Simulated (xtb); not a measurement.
xtb input (GFN2-xTB):

```bash
xtb mol.xyz --gfn 2 --sp --chrg 0 --uhf 0
```
mol.xyz:
```
6

C      0.00010828    -0.00148279    -0.32151983
C     -0.00039060     0.00534905     1.15985624
F     -0.00863346     1.24906228    -0.79005262
F      1.08957641    -0.62224940    -0.78105262
F     -1.08015060    -0.63766366    -0.78171222
N     -0.00077674     0.01063706     2.30647695
```

Output:

```
-----------------------------------------------------------
     |                   =====================                   |
     |                           x T B                           |
     |                   =====================                   |
     |                         S. Grimme                         |
     |          Mulliken Center for Theoretical Chemistry        |
     |                    University of Bonn                     |
      -----------------------------------------------------------

   xtb is free software: you can redistribute it and/or modify it under
   the terms of the GNU Lesser General Public License as published by
   the Free Software Foundation, either version 3 of the License, or
   (at your option) any later version.

   xtb is distributed in the hope that it will be useful,
   but WITHOUT ANY WARRANTY; without even the implied warranty of
   MERCHANTABILITY or FITNESS FOR A PARTICULAR PURPOSE.  See the
   GNU Lesser General Public License for more details.

   Cite this work as:
   * C. Bannwarth, E. Caldeweyher, S. Ehlert, A. Hansen, P. Pracht,
     J. Seibert, S. Spicher, S. Grimme, WIREs Comput. Mol. Sci., 2020, 11,
     e01493. DOI: 10.1002/wcms.1493

   for GFN2-xTB:
   * C. Bannwarth, S. Ehlert and S. Grimme., J. Chem. Theory Comput., 2019,
     15, 1652-1671. DOI: 10.1021/acs.jctc.8b01176
   for GFN1-xTB:
   * S. Grimme, C. Bannwarth, P. Shushkov, J. Chem. Theory Comput., 2017,
     13, 1989-2009. DOI: 10.1021/acs.jctc.7b00118
   for GFN0-xTB:
   * P. Pracht, E. Caldeweyher, S. Ehlert, S. Grimme, ChemRxiv, 2019, preprint.
     DOI: 10.26434/chemrxiv.8326202.v1
   for GFN-FF:
   * S. Spicher and S. Grimme, Angew. Chem. Int. Ed., 2020, 59, 15665-15673.
     DOI: 10.1002/anie.202004239

   for ALPB and GBSA implicit solvation:
   * S. Ehlert, M. Stahn, S. Spicher, S. Grimme, J. Chem. Theory Comput.,
     2021, 17, 4250-4261. DOI: 10.1021/acs.jctc.1c00471

   for ddCOSMO and CPCM-X implicit solvation:
   * M. Stahn, S. Ehlert, S. Grimme, J. Phys. Chem. A,
     2023, XX, XXXX-XXXX. DOI: 10.1021/acs.jpca.3c04382

   for DFT-D4:
   * E. Caldeweyher, C. Bannwarth and S. Grimme, J. Chem. Phys., 2017,
     147, 034112. DOI: 10.1063/1.4993215
   * E. Caldeweyher, S. Ehlert, A. Hansen, H. Neugebauer, S. Spicher,
     C. Bannwarth and S. Grimme, J. Chem. Phys., 2019, 150, 154122.
     DOI: 10.1063/1.5090222
   * E. Caldeweyher, J.-M. Mewes, S. Ehlert and S. Grimme, Phys. Chem. Chem. Phys.
     2020, 22, 8499-8512. DOI: 10.1039/D0CP00502A

   for sTDA-xTB:
   * S. Grimme and C. Bannwarth, J. Chem. Phys., 2016, 145, 054103.
     DOI: 10.1063/1.4959605

   in the mass-spec context:
   * V. Asgeirsson, C. Bauer and S. Grimme, Chem. Sci., 2017, 8, 4879.
[...]

 SCC (total)                   0 d,  0 h,  0 min,  0.008 sec
 SCC setup                      ...        0 min,  0.000 sec (  2.307%)
 Dispersion                     ...        0 min,  0.000 sec (  0.898%)
 classical contributions        ...        0 min,  0.000 sec (  1.176%)
 integral evaluation            ...        0 min,  0.001 sec ( 15.130%)
 iterations                     ...        0 min,  0.004 sec ( 50.586%)
 molecular gradient             ...        0 min,  0.002 sec ( 25.931%)
 printout                       ...        0 min,  0.000 sec (  3.679%)

         :::::::::::::::::::::::::::::::::::::::::::::::::::::
         ::                     SUMMARY                     ::
         :::::::::::::::::::::::::::::::::::::::::::::::::::::
         :: total energy             -21.336061232730 Eh    ::
         :: gradient norm              0.030794430312 Eh/a0 ::
         :: HOMO-LUMO gap              5.382415865628 eV    ::
         ::.................................................::
         :: SCC energy               -21.488547326671 Eh    ::
         :: -> isotropic ES            0.046410864977 Eh    ::
         :: -> anisotropic ES          0.005230105611 Eh    ::
         :: -> anisotropic XC         -0.001936869431 Eh    ::
         :: -> dispersion             -0.002715448487 Eh    ::
         :: repulsion energy           0.152486093941 Eh    ::
         :: add. restraining           0.000000000000 Eh    ::
         :: total charge               0.000000000000 e     ::
         :::::::::::::::::::::::::::::::::::::::::::::::::::::

           -------------------------------------------------
          |                Property Printout                |
           -------------------------------------------------

    * Orbital Energies and Occupations

         #    Occupation            Energy/Eh            Energy/eV
      -------------------------------------------------------------
         1        2.0000           -0.9201283             -25.0380
       ...           ...                  ...                  ...
         5        2.0000           -0.7165585             -19.4985
         6        2.0000           -0.6802247             -18.5099
         7        2.0000           -0.6623330             -18.0230
         8        2.0000           -0.6623330             -18.0230
         9        2.0000           -0.5868111             -15.9679
        10        2.0000           -0.5868111             -15.9679
        11        2.0000           -0.5731399             -15.5959
        12        2.0000           -0.5731399             -15.5959
        13        2.0000           -0.5724857             -15.5781
        14        2.0000           -0.5671460             -15.4328
        15        2.0000           -0.5642068             -15.3528
        16        2.0000           -0.5642068             -15.3528
Note: The following floating-point exceptions are signalling: IEEE_DENORMAL
normal termination of xtb
        17        2.0000           -0.5035267             -13.7017 (HOMO)
        18                         -0.3057266              -8.3192 (LUMO)
        19                         -0.3057266              -8.3192
        20                         -0.0171726              -0.4673
        21                          0.0752406               2.0474
        22                          0.0776254               2.1123
        23                          0.0776254               2.1123
        24                          1.0101530              27.4877
      -------------------------------------------------------------
                  HL-Gap            0.1978001 Eh            5.3824 eV
             Fermi-level           -0.4046267 Eh          -11.0105 eV

     #   Z          covCN         q      C6AA      α(0)
     1   6 C        3.330     0.510    17.050     6.552
     2   6 C        1.899     0.106    28.491     8.621
     3   9 F        0.791    -0.177    11.000     3.918
     4   9 F        0.791    -0.177    11.000     3.918
     5   9 F        0.791    -0.177    11.000     3.918
     6   7 N        0.911    -0.085    22.897     6.921

 Mol. C6AA /au·bohr⁶  :        576.897754
 Mol. C8AA /au·bohr⁸  :      12926.932769
 Mol. α(0) /au        :         33.847195

Wiberg/Mayer (AO) data.
largest (>0.10) Wiberg bond orders for each atom

 ---------------------------------------------------------------------------
     #   Z sym  total        # sym  WBO       # sym  WBO       # sym  WBO
 ---------------------------------------------------------------------------
     1   6 C    3.860 --     3 F    0.960     4 F    0.960     5 F    0.960
                             2 C    0.940
     2   6 C    3.953 --     6 N    2.940     1 C    0.940
     3   9 F    1.102 --     1 C    0.960
     4   9 F    1.102 --     1 C    0.960
     5   9 F    1.102 --     1 C    0.960
     6   7 N    3.045 --     2 C    2.940
 ---------------------------------------------------------------------------

Topologies differ in total number of bonds
Writing topology from bond orders to xtbtopo.mol

molecular dipole:
                 x           y           z       tot (Debye)
 q only:       -0.000       0.002       0.339
   full:        0.000      -0.000      -0.043       0.109
molecular quadrupole (traceless):
                xx          xy          yy          xz          yz          zz
 q only:        0.296       0.000       0.296       0.000      -0.004      -0.592
  q+dip:        0.724       0.000       0.724       0.001      -0.010      -1.447
   full:        1.764       0.000       1.764       0.002      -0.024      -3.529

           -------------------------------------------------
          | TOTAL ENERGY              -21.336061232730 Eh   |
          | GRADIENT NORM               0.030794430312 Eh/α |
          | HOMO-LUMO GAP               5.382415865628 eV   |
           -------------------------------------------------

------------------------------------------------------------------------
------------------------------------------------------------------------
 total:
 SCF:
```
